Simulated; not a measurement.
Nb (bcc (W type)): measured values beside static-lattice DFT from the program (plane waves, PAW), each functional on its own relaxed cell.

Basis and source of the measured values:
- a, V: static lattice; 0 K; static lattice: zero-point anharmonic expansion removed; as given in Daniel Mejia-Rodriguez, S. B. Trickey, Physical review. B. (2018), arXiv:1807.09216
- B₀: static lattice; 0 K; 0 K value with the zero-point phonon effect removed; as given in Daniel Mejia-Rodriguez, S. B. Trickey, Physical review. B. (2018), arXiv:1807.09216

```json
[
 {"quantity": "a (Å)", "measured": "3.294", "r²SCAN": "(withheld)"},
 {"quantity": "V (Å³/atom)", "measured": "17.87", "r²SCAN": "(withheld)"},
 {"quantity": "B₀ (GPa)", "measured": "173", "r²SCAN": "(withheld)"}
]
```

Question: Fill in the missing entries.

Answer: 
- a (Å), r²SCAN: 3.302
- V (Å³/atom), r²SCAN: 18.00
- B₀ (GPa), r²SCAN: 172

Errors where the measurement is reduced to the static lattice: a: r²SCAN 0.2 %; V: r²SCAN 0.7 %; B₀: r²SCAN -0.6 %.

The cell was relaxed under the symmetry of its start. Rows with no word on spin ran without spin polarisation. Spin–orbit coupling is left out wherever it is not named.

Potentials: the later of the program's two PAW sets.

The program is a plane-wave DFT code.
